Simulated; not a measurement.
**Computed properties of SiC**

SiC:
```
CELL_PARAMETERS angstrom
      3.07531     0.00000     0.00000
     -1.53765     2.66329     0.00000
      0.00000     0.00000     5.04816
ATOMIC_POSITIONS crystal
  Si 0.66667 0.33333 0.00050
  Si 0.33333 0.66667 0.50050
  C  0.66667 0.33333 0.62470
  C  0.33333 0.66667 0.12470
```

Space group P6_3mc (No. 186), wurtzite; conventional cell a = b = 3.075 Å, c = 5.048 Å, α = β = 90.00°, γ = 120.00°.

Method: r²SCAN (plane waves, PAW). Geometry: relaxed at this level of theory. Other levels are named where they apply.

### Cell and energy

- Volume per atom: 10.34 Å³
- Density: 3.22 g/cm³
- Formation energy from the elements (no fitted shifts): -0.30 eV/atom

### Electronic structure

- Band gap: 2.65 eV (indirect)
- Valence-band maximum: at Γ
- Conduction-band minimum: at K (2 equivalent valleys)
- Smallest direct gap on the standard path: 4.48 eV
- Electron effective mass: 0.26, 0.43, 0.43 mₑ (principal values)
- Weight of the conduction-edge state by species (Voronoi cells): Si 60 %, C 40 %
- Hole effective mass, band 1 of 2 at the edge: 2.3 along x, 1.5 along z (mₑ)
- Hole effective mass, band 2 of 2 at the edge: 0.31 along x, 1.5 along z (mₑ)
- Weight of the valence-edge state by species (Voronoi cells): C 81 %, Si 19 %
- HSE06 gap on the r²SCAN cell: 3.16 eV

### Mechanics

- Bulk modulus (Birch–Murnaghan fit): 228 GPa
- Pressure derivative B′: 3.9
- Elastic constants (relaxed ions, GPa): C11 = 533, C12 = 107, C13 = 49.1, C33 = 575, C44 = 165
- Mechanical stability: stable (all eigenvalues of C positive)
- Hill bulk and shear moduli: 228 and 201 GPa
- Young's modulus: 466 GPa
- Poisson's ratio: 0.16
- Debye temperature from the elastic constants: 1190 K
- Piezoelectric stress constants (proper, relaxed ions, C/m²): e31 = e32 = 0.13, e33 = -0.32

### Dielectric response

Electronic dielectric constant ε∞ (DFPT): 6.48 (xx = yy), 6.81 (zz)
Static dielectric constant ε0 (ions relaxed, cell fixed): 9.64 (xx = yy), 10.7 (zz)
Born charges (a third of the trace): Si +2.75, C -2.75 e
Largest static χ(2) component: 10 pm/V

### Phonons

- Highest zone-centre frequency (without LO–TO term): 846 cm⁻¹
- Zone-centre stability: no imaginary mode at Γ
- Dynamical stability on the path: stable (no imaginary branch)
- Zero-point energy: 111.9 meV/atom
- Vibrational entropy at 300 K: 8.2 J/(K·mol of atoms)

### Charges

- Bader charges: Si +2.88, C -2.88 e

Measured values beside these (the calculation is for a static lattice, so differences also hold thermal and zero-point effects unless the basis says static lattice):

| quantity | measured | r²SCAN | basis and source |
|---|---|---|---|
| gap (eV) | 3.33 | 2.65; HSE06 3.16 | temperature not stated; as given in Daiki Deguchi, Kazunori Sato, Hiori Kino et al., Japanese Journal of Applied Physics (2016), arXiv:1512.06930 |
| a (Å) | 3.076 | 3.075 | room temperature; as given in Beate Paulus, Fa-Jian Shi, Hermann Stoll, Journal of Physics Condensed Matter (1997), arXiv:cond-mat/9701136 |
| c (Å) | 5.048 | 5.048 | room temperature; as given in Beate Paulus, Fa-Jian Shi, Hermann Stoll, Journal of Physics Condensed Matter (1997), arXiv:cond-mat/9701136 |

Symmetry was held in the r²SCAN relaxation. The references are the lowest solids computed at this level, not always the standard phases.

Potentials: the later of the program's two PAW sets.
